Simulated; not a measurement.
We consider chalcopyrite CuGaS2, described by PBEsol-D3(BJ) (plane waves, PAW).

Run with plane-wave cutoff 520 eV, 10×10×10 k mesh, Fermi–Dirac smearing 0.01 eV, no spin polarisation, scalar-relativistic PAW data made under PBE.

Shape and atoms are relaxed at each volume.

The direct gap at Γ against volume; x = 100 ln(V/17.757 Å³). One gap is withheld.

```json
[
 {"V (Å³/atom)": "17.047", "x": "-4.08", "gap (eV)": "?"},
 {"V (Å³/atom)": "17.402", "x": "-2.02", "gap (eV)": "1.059"},
 {"V (Å³/atom)": "17.757", "x": "0.00", "gap (eV)": "0.952"},
 {"V (Å³/atom)": "18.112", "x": "1.98", "gap (eV)": "0.849"},
 {"V (Å³/atom)": "18.467", "x": "3.92", "gap (eV)": "0.750"}
]
```

### Question
Fit a straight line to the rows shown, give the volume deformation potential and predict the withheld gap.

### Answer
Means of the 4 rows: x̄ = 0.970, ȳ = 0.9025 eV. Σ(x − x̄)(y − ȳ) = -1.0199 and Σ(x − x̄)² = 19.604, so the slope is -0.0520 eV per unit of x, and dE_g/d ln V = -5.2 eV. At x = -4.08: 0.9025 + (-0.0520) × (-4.08 − (0.970)) = 1.165 eV. The run gives 1.172 eV, 0.007 eV above the line, as the curve bends the same way over all rows.

Measured, for comparison: band gap 2.5 eV (temperature not stated, no zero-point or thermal correction, direct or pseudo-direct at Γ; as tabulated in Ghosh et al. (2024), arXiv:2401.16805).

Spin–orbit coupling is not included.

Note: the bulk modulus comes from volumes at which shape and atoms were relaxed.
